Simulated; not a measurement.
GePt in space group Pnma (No. 62; Ge on 4c, Pt on 4c), PBE in a plane-wave PAW code, all energies at zero smearing, with the estimated change up to a 700 eV cutoff added, with one set of potentials and settings (totals compare only within such a set). Cell of 8 atoms (4 Ge, 4 Pt): -67282.537 eV.

| element | reference phase | E (eV/atom) |
|---|---|---|
| Ge | Fd-3m, 2 atoms in the cell | -4294.9907 |
| Pt | Fm-3m, 1 atoms in the cell | -12524.7059 |

Formation energy per atom, worked out: (-67282.537 − 4×(-4294.9907) − 4×(-12524.7059))/8 = -0.469 eV/atom (-45 kJ per mol of atoms), at 0 K, without zero-point energy or fitted corrections.

Measured, for comparison: ΔH_f (eV/atom) -0.47 [room temperature; 298 K; as given in Amanda Wang, Ryan Kingsbury, Matthew McDermott et al., Scientific Reports (2021), doi:10.1038/s41598-021-94550-5] against -0.47. The calculation is for a static lattice.

The cell was relaxed with PBE under the symmetry of its start. No spin polarisation was allowed. The references are the lowest solids computed at this level, not always the standard phases. Scalar-relativistic: spin–orbit coupling is off unless named, which matters more the heavier the elements.

Potentials: the earlier of the program's two PAW sets.
